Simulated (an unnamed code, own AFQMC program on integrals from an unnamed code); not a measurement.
**AlB (singlet): AFQMC on the coupled-cluster ladder at distance B1–Al2 = 2.080 Å, cc-pVDZ**

Aim: compute AlB (singlet) with auxiliary-field quantum Monte Carlo on the same integrals as coupled cluster, and set the energies side by side.

Program: unnamed code, Gaussian basis, and an in-house AFQMC program on its integrals; all values are calculated. Level of theory: cc-pVDZ, frozen cores. These are calculated values, not measurements.

The runs, in order: Full CI; PBE (unrestricted); CCSD(T) on RHF; Full CI; r2SCAN (unrestricted); CCSDT(Q) on RHF; PBE0 (unrestricted); CCSDTQ on RHF; B3LYP (unrestricted); wB97M-V (unrestricted); B2PLYP (unrestricted); Phaseless AFQMC, CISD trial on RHF; Phaseless AFQMC, single-determinant trial on RHF; Free-projection AFQMC, CISD trial on RHF; Phaseless AFQMC, first-order trial on RHF; UHF; CCSD(T) on UHF; Full CI; Full CI (triplet); CCSDT(Q) on UHF; CCSDTQ on UHF; Phaseless AFQMC, CISD trial on UHF; Phaseless AFQMC, single-determinant trial on UHF; Free-projection AFQMC, CISD trial on UHF; Phaseless AFQMC, first-order trial on UHF.

7 further runs of the same task are left out: 7 that didn't finish. Runs told in other sessions of the task aren't counted.

## (1) The geometry

The geometry derives from a PBE0/def2-TZVP stationary point (not a proven minimum). One bond is set to the value named and the two fragments are kept rigid.

2 atoms, charge 0, spin multiplicity 1.

Atoms are counted from 1 here; the program's logs count them from 0.

Bond lengths: B1–Al2 2.081 Å.

## (2) Full CI

The input, in.yaml:

```yaml
crystal:
  periodic: [false, false, false]
  atoms:
    - {symbol: B, position_ang: [0.000000, 0.000000, 0.000000]}
    - {symbol: Al, position_ang: [0.000000, 0.000000, 2.080524]}
basis:
  gaussian: {orbitals: cc-pVDZ}
correlation: {method: fci, electrons: outside_noble_gas}
```

The run is started by

```bash
$ dft run in.yaml --threads 1 --pin off --events-out ev --progress --plain --max-ram 24576MiB --backend cuda --devices 0, --max-vram 18GiB
```

What it wrote, shortened:

```text
Functional definition: HF
  name "HF"
  cite "Fock, Z. Phys. 61, 126 (1930) doi:10.1007/BF01340294"
  parent pbe
[...]
577 factors; integrals over basis functions are off by at most 1.2e-7 eV
[...]
mean field -7248.86390101 eV, -266.3908349059 hartree, gradient 1.2e-6 eV, S^2 0.000000; 11 other end points of the search recorded, 0 dependent functions left out; unrestricted orbitals would lower it
[...]
determinant -7248.84093169 eV, -266.3899907987 hartree, with singles and doubles -7252.45061971 eV, -266.5226443869 hartree
determinant -7248.55103366 eV, -266.3793372428 hartree, with singles and doubles -7252.78283322 eV, -266.5348530082 hartree
[...]
determinant -7248.55103366 eV, -266.3793372428 hartree, with singles and doubles -7252.78848429 eV, -266.5350606809 hartree
unrestricted determinant -7250.20682792 eV, -266.4401865592 hartree, S^2 1.2578
6 core orbitals not correlated: weight in the atoms' cores, before any rotation towards them, 1.000 or more for the frozen orbitals, at most 0.000 for the correlated occupied ones
reference -7248.84093169 eV, -266.3899907987 hartree; 3, 3 occupied and 23, 23 virtual orbitals, 577 factors
state -7253.25867114 eV, -266.5523397292 hartree
6 core orbitals not correlated: weight in the atoms' cores, before any rotation towards them, 1.000 or more for the frozen orbitals, at most 0.000 for the correlated occupied ones
state -7253.26129238 eV, -266.5524360580 hartree
Total energy: -7253.26129238 eV, -266.5524360580 hartree
```

Run time: 11 s. Hardware: 1 × NVIDIA H100 80GB HBM3 with 1 thread of AMD EPYC 7R13 (Zen 3), shared host; peak host memory 1.5 GiB.

From the report: 1,690,944 determinants, symmetry A1.

## (3) PBE (unrestricted)

in.yaml: that of step 2 with these lines changed.

```diff
@@ -7,2 +7,4 @@
   gaussian: {orbitals: cc-pVDZ}
-correlation: {method: fci, electrons: outside_noble_gas}
+magnetization: {spin_polarized: true, initial_magnetization: 0}
+hamiltonian: {xc: {name: PBE}}
+output: {orbitals: {seedname: orbitals}}
```

The run is started by

```bash
$ dft run in.yaml --threads 1 --pin off --events-out ev --progress --plain --max-ram 8192MiB --backend cpu
```

What it wrote, shortened:

```text
Functional definition: PBE
  name "PBE"
  cite "Perdew, Burke & Ernzerhof, Phys. Rev. Lett. 77, 3865 (1996) doi:10.1103/PhysRevLett.77.3865"
  parent pbe
[...]
315 factors; integrals over basis functions are off by at most 8.3e-4 eV
[...]
mean field -7262.92901448 eV, -266.9077182920 hartree, gradient 3.1e-6 eV, S^2 1.006695; 15 other end points of the search recorded, 0 dependent functions left out
reference -7262.92904187 eV, -266.9077192986 hartree; 9, 9 occupied and 23, 23 virtual orbitals, 315 factors
Total energy: -7262.92904187 eV, -266.9077192986 hartree
```

It took 3.4 s on 1 thread of AMD EPYC 7R13 (Zen 3), shared host; peak memory 1.5 GiB.

From the report: ⟨S²⟩ of the determinant 1.007 (pure singlet: 0.00). The determinant of PBE (⟨S²⟩ 1.01) is far from a pure spin state, so its energy mixes those of several spin states; that is harmless only where they are near-degenerate.

## (4) CCSD(T) on RHF

The input, in.yaml:

```yaml
crystal:
  periodic: [false, false, false]
  atoms:
    - {symbol: B, position_ang: [0.000000, 0.000000, 0.000000]}
    - {symbol: Al, position_ang: [0.000000, 0.000000, 2.080524]}
basis:
  gaussian: {orbitals: cc-pVDZ}
magnetization: {spin_polarized: false}
correlation: {method: ccsd_t, electrons: outside_noble_gas, hamiltonian_folder: ham}
```

The run is started by

```bash
$ dft run in.yaml --threads 1 --pin off --events-out ev --progress --plain --max-ram 24576MiB --backend cuda --devices 0, --max-vram 18GiB
```

What it wrote, shortened:

```text
Functional definition: HF
  name "HF"
  cite "Fock, Z. Phys. 61, 126 (1930) doi:10.1007/BF01340294"
  parent pbe
[...]
315 factors; integrals over basis functions are off by at most 8.3e-4 eV
[...]
mean field -7248.86389247 eV, -266.3908345919 hartree, gradient 1.2e-6 eV, S^2 0.000000; 12 other end points of the search recorded, 0 dependent functions left out; unrestricted orbitals would lower it
[...]
6 core orbitals not correlated: weight in the atoms' cores, before any rotation towards them, 1.000 or more for the frozen orbitals, at most 0.000 for the correlated occupied ones
reference -7248.55102345 eV, -266.3793368675 hartree; 3, 3 occupied and 23, 23 virtual orbitals, 315 factors
second order -3.15881294 eV of doubles, -0.00000000 eV of singles
cycle   1  -4.23744316 eV  change   -4.7e-7 eV  update   2.5e-6
perturbative correction -0.28591568 eV, -0.0105072075 hartree
Total energy: -7253.07438229 eV, -266.5455672388 hartree
```

It took 6.5 s on 1 × NVIDIA H100 80GB HBM3 with 1 thread of AMD EPYC 7R13 (Zen 3), shared host; peak host memory 1.5 GiB.

From the report: correlation -4.5234 eV; T1 0.060; largest double amplitude 0.17.

This run also writes the integrals to the folder ham.

## (5) Full CI

The input, in.yaml:

```yaml
hamiltonian:
  integrals:
    folder: ../ham
correlation: {method: fci}
```

Same command.

What it wrote:

```text
Functional definition: HF
  name "HF"
  cite "Fock, Z. Phys. 61, 126 (1930) doi:10.1007/BF01340294"
  parent pbe
  exchange = exact_x
  correlation = 0
reference -7248.55102345 eV, -266.3793368675 hartree; 3, 3 occupied and 23, 23 virtual orbitals, 315 factors
state -7253.26127298 eV, -266.5524353448 hartree
Total energy: -7253.26127298 eV, -266.5524353448 hartree
```

Run time: 5.5 s. Hardware: 1 × NVIDIA H100 80GB HBM3 with 1 thread of AMD EPYC 7R13 (Zen 3), shared host; peak host memory 1.5 GiB.

From the report: 1,690,944 determinants.

## (6) r2SCAN (unrestricted)

The input, in.yaml:

```yaml
crystal:
  periodic: [false, false, false]
  atoms:
    - {symbol: B, position_ang: [0.000000, 0.000000, 0.000000]}
    - {symbol: Al, position_ang: [0.000000, 0.000000, 2.080524]}
basis:
  gaussian: {orbitals: cc-pVDZ}
magnetization: {spin_polarized: true, initial_magnetization: 0}
hamiltonian: {xc: {name: r2SCAN}}
```

The run is started by

```bash
$ dft run in.yaml --threads 1 --pin off --events-out ev --progress --plain --max-ram 8192MiB --backend cpu
```

What it wrote, shortened:

```text
Functional definition: r2SCAN
  name "r2SCAN"
  cite "Furness, Kaplan, Ning, Perdew & Sun, J. Phys. Chem. Lett. 11, 8208 (2020) doi:10.1021/acs.jpclett.0c02405"
  cite "Furness, Kaplan, Ning, Perdew & Sun, J. Phys. Chem. Lett. 11, 9248 (2020) doi:10.1021/acs.jpclett.0c03077"
  parent r2scan
[...]
315 factors; integrals over basis functions are off by at most 8.3e-4 eV
[...]
mean field -7266.42923098 eV, -267.0363488759 hartree, gradient 4.0e-6 eV, S^2 1.127216; 21 other end points of the search recorded, 0 dependent functions left out
reference -7266.42924195 eV, -267.0363492790 hartree; 9, 9 occupied and 23, 23 virtual orbitals, 315 factors
Total energy: -7266.42924195 eV, -267.0363492790 hartree
```

It took 12 s on 1 thread of AMD EPYC 7R13 (Zen 3), shared host; peak memory 1.5 GiB.

From the report: ⟨S²⟩ of the determinant 1.127 (pure singlet: 0.00). The determinant of r2SCAN (⟨S²⟩ 1.13) is far from a pure spin state, so its energy mixes those of several spin states; that is harmless only where they are near-degenerate.

## (7) CCSDT(Q) on RHF

in.yaml: that of step 6 with these lines changed.

```diff
@@ -7,3 +7,3 @@
   gaussian: {orbitals: cc-pVDZ}
-magnetization: {spin_polarized: true, initial_magnetization: 0}
-hamiltonian: {xc: {name: r2SCAN}}
+magnetization: {spin_polarized: false}
+correlation: {method: ccsdt_q, electrons: outside_noble_gas}
```

The run is started by

```bash
$ dft run in.yaml --threads 1 --pin off --events-out ev --progress --plain --max-ram 24576MiB --backend cuda --devices 0, --max-vram 18GiB
```

What it wrote, shortened:

```text
Functional definition: HF
  name "HF"
  cite "Fock, Z. Phys. 61, 126 (1930) doi:10.1007/BF01340294"
  parent pbe
[...]
577 factors; integrals over basis functions are off by at most 1.2e-7 eV
[...]
mean field -7248.86390101 eV, -266.3908349059 hartree, gradient 1.2e-6 eV, S^2 0.000000; 12 other end points of the search recorded, 0 dependent functions left out; unrestricted orbitals would lower it
[...]
reference -7248.55103366 eV, -266.3793372428 hartree; 3, 3 occupied and 23, 23 virtual orbitals, 577 factors
second order -3.15883854 eV of doubles, -0.00000000 eV of singles
cycle   1  -3.71285987 eV  change   -5.5e-1 eV  update   1.3e-1
[...]
cycle  11  -4.59010623 eV  change   -1.9e-7 eV  update   1.7e-7
perturbative correction -0.07450801 eV, -0.0027381187 hartree
Total energy: -7253.21564789 eV, -266.5507586540 hartree
```

Wall time 5 s (1 × NVIDIA H100 80GB HBM3 with 1 thread of AMD EPYC 7R13 (Zen 3), shared host); peak host memory 1.5 GiB.

From the report: correlation -4.6646 eV; T1 0.067; largest double amplitude 0.39.

## (8) PBE0 (unrestricted)

The input, in.yaml:

```yaml
crystal:
  periodic: [false, false, false]
  atoms:
    - {symbol: B, position_ang: [0.000000, 0.000000, 0.000000]}
    - {symbol: Al, position_ang: [0.000000, 0.000000, 2.080524]}
basis:
  gaussian: {orbitals: cc-pVDZ}
magnetization: {spin_polarized: true, initial_magnetization: 0}
hamiltonian: {xc: {name: PBE0}}
output: {orbitals: {seedname: orbitals}}
```

The run is started by

```bash
$ dft run in.yaml --threads 1 --pin off --events-out ev --progress --plain --max-ram 8192MiB --backend cpu
```

What it wrote, shortened:

```text
Functional definition: PBE0
  name "PBE0"
  cite "Adamo & Barone, J. Chem. Phys. 110, 6158 (1999) doi:10.1063/1.478522"
  cite "Perdew, Burke & Ernzerhof, Phys. Rev. Lett. 77, 3865 (1996) doi:10.1103/PhysRevLett.77.3865"
  parent pbe
[...]
315 factors; integrals over basis functions are off by at most 8.3e-4 eV
[...]
mean field -7263.48407513 eV, -266.9281163947 hartree, gradient 8.7e-6 eV, S^2 1.016827; 15 other end points of the search recorded, 0 dependent functions left out
reference -7263.48409545 eV, -266.9281171416 hartree; 9, 9 occupied and 23, 23 virtual orbitals, 315 factors
Total energy: -7263.48409545 eV, -266.9281171416 hartree
```

Wall time 6 s (1 thread of AMD EPYC 7R13 (Zen 3), shared host); peak memory 1.5 GiB.

From the report: ⟨S²⟩ of the determinant 1.017 (pure singlet: 0.00). The determinant of PBE0 (⟨S²⟩ 1.02) is far from a pure spin state, so its energy mixes those of several spin states; that is harmless only where they are near-degenerate.

## (9) CCSDTQ on RHF

The input, in.yaml:

```yaml
crystal:
  periodic: [false, false, false]
  atoms:
    - {symbol: B, position_ang: [0.000000, 0.000000, 0.000000]}
    - {symbol: Al, position_ang: [0.000000, 0.000000, 2.080524]}
basis:
  gaussian: {orbitals: cc-pVDZ}
magnetization: {spin_polarized: false}
correlation: {method: ccsdtq, electrons: outside_noble_gas}
```

The run is started by

```bash
$ dft run in.yaml --threads 1 --pin off --events-out ev --progress --plain --max-ram 24576MiB --backend cuda --devices 0, --max-vram 18GiB
```

What it wrote, shortened:

```text
Functional definition: HF
  name "HF"
  cite "Fock, Z. Phys. 61, 126 (1930) doi:10.1007/BF01340294"
  parent pbe
[...]
577 factors; integrals over basis functions are off by at most 1.2e-7 eV
[...]
mean field -7248.86390101 eV, -266.3908349059 hartree, gradient 1.2e-6 eV, S^2 0.000000; 12 other end points of the search recorded, 0 dependent functions left out; unrestricted orbitals would lower it
[...]
reference -7248.55103366 eV, -266.3793372428 hartree; 3, 3 occupied and 23, 23 virtual orbitals, 577 factors
second order -3.15883854 eV of doubles, -0.00000000 eV of singles
cycle   1  -3.71286085 eV  change   -5.5e-1 eV  update   1.3e-1
[...]
cycle  41  -4.70515052 eV  change   -1.4e-7 eV  update   2.8e-7
WARN: these amplitudes may be one of several solutions (largest doubles amplitude 0.89, level shift 0.00 eV)
Total energy: -7253.25618418 eV, -266.5522483350 hartree
```

Wall time 9 s (1 × NVIDIA H100 80GB HBM3 with 1 thread of AMD EPYC 7R13 (Zen 3), shared host); peak host memory 1.5 GiB.

From the report: correlation -4.7052 eV; T1 0.066; largest double amplitude 0.89. The report flags that the cluster equations may have other roots.

## (10) B3LYP (unrestricted)

in.yaml: that of step 9 with these lines changed.

```diff
@@ -7,3 +7,3 @@
   gaussian: {orbitals: cc-pVDZ}
-magnetization: {spin_polarized: false}
-correlation: {method: ccsdtq, electrons: outside_noble_gas}
+magnetization: {spin_polarized: true, initial_magnetization: 0}
+hamiltonian: {xc: {name: B3LYP}}
```

The run is started by

```bash
$ dft run in.yaml --threads 1 --pin off --events-out ev --progress --plain --max-ram 8192MiB --backend cpu
```

What it wrote, shortened:

```text
Functional definition: B3LYP
  name "B3LYP"
  cite "Stephens, Devlin, Chabalowski & Frisch, J. Phys. Chem. 98, 11623 (1994) doi:10.1021/j100096a001"
  cite "Becke, Phys. Rev. A 38, 3098 (1988) doi:10.1103/PhysRevA.38.3098"
  cite "Lee, Yang & Parr, Phys. Rev. B 37, 785 (1988) doi:10.1103/PhysRevB.37.785"
  cite "Vosko, Wilk & Nusair, Can. J. Phys. 58, 1200 (1980) doi:10.1139/p80-159"
[...]
315 factors; integrals over basis functions are off by at most 8.3e-4 eV
[...]
mean field -7268.26092155 eV, -267.1036622626 hartree, gradient 6.6e-6 eV, S^2 1.018281; 19 other end points of the search recorded, 0 dependent functions left out
reference -7268.26109424 eV, -267.1036686089 hartree; 9, 9 occupied and 23, 23 virtual orbitals, 315 factors
Total energy: -7268.26109424 eV, -267.1036686089 hartree
```

Run time: 6 s. Hardware: 1 thread of AMD EPYC 7R13 (Zen 3), shared host; peak memory 1.5 GiB.

From the report: ⟨S²⟩ of the determinant 1.018 (pure singlet: 0.00). The determinant of B3LYP (⟨S²⟩ 1.02) is far from a pure spin state, so its energy mixes those of several spin states; that is harmless only where they are near-degenerate.

## (11) wB97M-V (unrestricted)

in.yaml: that of step 10 with these lines changed.

```diff
@@ -8,2 +8,3 @@
 magnetization: {spin_polarized: true, initial_magnetization: 0}
-hamiltonian: {xc: {name: B3LYP}}
+hamiltonian: {xc: {name: wB97M-V}}
+output: {orbitals: {seedname: orbitals}}
```

Same command.

What it wrote, shortened:

```text
Functional definition: wB97M-V
  name "wB97M-V"
  cite "Mardirossian & Head-Gordon, J. Chem. Phys. 144, 214110 (2016) doi:10.1063/1.4952647"
  cite "Becke, J. Chem. Phys. 107, 8554 (1997) doi:10.1063/1.475007"
  cite "Vydrov & Van Voorhis, J. Chem. Phys. 133, 244103 (2010) doi:10.1063/1.3521275"
  # Of w^i u^j: cxij and so on, Table III.
[...]
  gx(w, u) = 1 - cx + cx01*u + cx10*w
[...]
315 factors; integrals over basis functions are off by at most 8.3e-4 eV
111 factors; integrals over basis functions are off by at most 1.0e-5 eV
[...]
mean field -7266.68194842 eV, -267.0456360704 hartree, gradient 3.2e-6 eV, S^2 1.008665; 10 other end points of the search recorded, 0 dependent functions left out
reference -7266.68197844 eV, -267.0456371735 hartree; 9, 9 occupied and 23, 23 virtual orbitals, 315 factors
Total energy: -7266.68197844 eV, -267.0456371735 hartree
```

It took 13 s on 1 thread of AMD EPYC 7R13 (Zen 3), shared host; peak memory 1.5 GiB.

From the report: ⟨S²⟩ of the determinant 1.009 (pure singlet: 0.00). The determinant of wB97M-V (⟨S²⟩ 1.01) is far from a pure spin state, so its energy mixes those of several spin states; that is harmless only where they are near-degenerate.

## (12) B2PLYP (unrestricted)

in.yaml: that of step 11 with these lines changed.

```diff
@@ -8,3 +8,3 @@
 magnetization: {spin_polarized: true, initial_magnetization: 0}
-hamiltonian: {xc: {name: wB97M-V}}
-output: {orbitals: {seedname: orbitals}}
+hamiltonian: {xc: {name: B2PLYP}}
+correlation: {electrons: outside_noble_gas}
```

Same command.

What it wrote, shortened:

```text
Functional definition: B2PLYP
  name "B2PLYP"
  cite "Grimme, J. Chem. Phys. 124, 034108 (2006) doi:10.1063/1.2148954"
  cite "Becke, Phys. Rev. A 38, 3098 (1988) doi:10.1103/PhysRevA.38.3098"
  cite "Lee, Yang & Parr, Phys. Rev. B 37, 785 (1988) doi:10.1103/PhysRevB.37.785"
[...]
315 factors; integrals over basis functions are off by at most 8.3e-4 eV
[...]
mean field -7262.71069141 eV, -266.8996950671 hartree, gradient 4.3e-7 eV, S^2 1.105793; 12 other end points of the search recorded, 0 dependent functions left out
6 core orbitals not correlated: weight in the atoms' cores, before any rotation towards them, 1.000 or more for the frozen orbitals, at most 0.000 for the correlated occupied ones
reference -7262.71080192 eV, -266.8996991285 hartree; 3, 3 occupied and 23, 23 virtual orbitals, 315 factors
second order -2.80189670 eV of doubles, -0.00000000 eV of singles
Total energy: -7263.46731403 eV, -266.9275004357 hartree
```

Wall time 4.8 s (1 thread of AMD EPYC 7R13 (Zen 3), shared host); peak memory 1.5 GiB.

From the report: ⟨S²⟩ of the determinant 1.106 (pure singlet: 0.00). The determinant of B2PLYP (⟨S²⟩ 1.11) is far from a pure spin state, so its energy mixes those of several spin states; that is harmless only where they are near-degenerate.

## (13) Phaseless AFQMC, CISD trial on RHF

It reads the integrals that the CCSD(T) run on this determinant wrote.

The run is started by

```bash
$ afqmc ham --method phaseless --trial cisd --walkers 4000 --populations 20 --least-time 60 --time-step 0.005 --steps-per-block 50 --equilibration-blocks 28 --max-blocks 4000 --target-error 0.00015 --factor-cut 1e-05 --seed 4278 --release-times 0.24,0.51,0.99,1.62,2.4 --release-step 0.03 --release-every 3 --taylor-order 6
```

What it wrote:

```text
orbitals 26  electrons 3 3  factors 179 of 315
reference energy -266.37933687 Eh
CCSD correlation -0.15572278 Eh in 17 cycles, weight of the determinant in the CISD state 0.7685
energy of the start -266.535066 Eh
 block  time / (1/Eh)  mean weight  energy / Eh
     1     0.250  1.0000  -266.533634
     2     0.500  0.9998  -266.533728
     3     0.750  0.9998  -266.534571
     4     1.000  1.0000  -266.535353
     5     1.250  1.0000  -266.536537
     6     1.500  0.9999  -266.537423
     7     1.750  0.9999  -266.538235
     8     2.000  0.9999  -266.539471
     9     2.250  0.9999  -266.540135
    10     2.500  1.0000  -266.540730
    13     3.250  0.9999  -266.542793
    19     4.750  1.0000  -266.544134
    25     6.250  0.9999  -266.545023
    31     7.750  1.0002  -266.545846
    37     9.250  0.9997  -266.544239
    43    10.750  1.0001  -266.544365
    49    12.250  1.0000  -266.545051
    55    13.750  1.0001  -266.545202
    61    15.250  1.0001  -266.545096
    67    16.750  0.9996  -266.544728
    73    18.250  1.0002  -266.544765
    79    19.750  0.9998  -266.545215
    85    21.250  1.0002  -266.544320
    91    22.750  0.9999  -266.543946
    97    24.250  1.0001  -266.544674
   103    25.750  0.9998  -266.544757
   109    27.250  1.0002  -266.544891
   115    28.750  1.0002  -266.544459
   121    30.250  1.0000  -266.544716
   127    31.750  0.9998  -266.545169
   133    33.250  0.9997  -266.544803
   139    34.750  1.0001  -266.544900
   145    36.250  1.0002  -266.545674
   151    37.750  0.9999  -266.544532
   157    39.250  1.0000  -266.546224
   163    40.750  1.0003  -266.543567
   169    42.250  1.0001  -266.544241
   175    43.750  1.0001  -266.545422
   181    45.250  1.0005  -266.543891
   187    46.750  1.0001  -266.545971
   193    48.250  0.9999  -266.546537
   199    49.750  0.9998  -266.546191
   205    51.250  0.9999  -266.545622
   211    52.750  1.0001  -266.545262
   217    54.250  1.0004  -266.544553
   223    55.750  1.0000  -266.544146
   229    57.250  1.0001  -266.544501
   235    58.750  1.0001  -266.544542
   241    60.250  1.0001  -266.545009
   247    61.750  1.0004  -266.543637
   253    63.250  1.0002  -266.545283
   259    64.750  1.0000  -266.543535
   265    66.250  1.0003  -266.546651
error from the spread of 20 populations
released: time / (1/Eh)  energy / Eh  error  mean overlap
  0.24  -266.545569  0.000151  0.9994
  0.51  -266.546087  0.000132  0.9993
  0.99  -266.546971  0.000134  0.9978
  1.62  -266.547740  0.000147  0.9964
  2.40  -266.548298  0.000181  0.9967
energy -266.544864 +/- 0.000148 Eh
```

Energy -7253.0553 ± 0.0040 eV. Caveats: constraint bias not in the error.

(Part 1 of 3 ends here.)
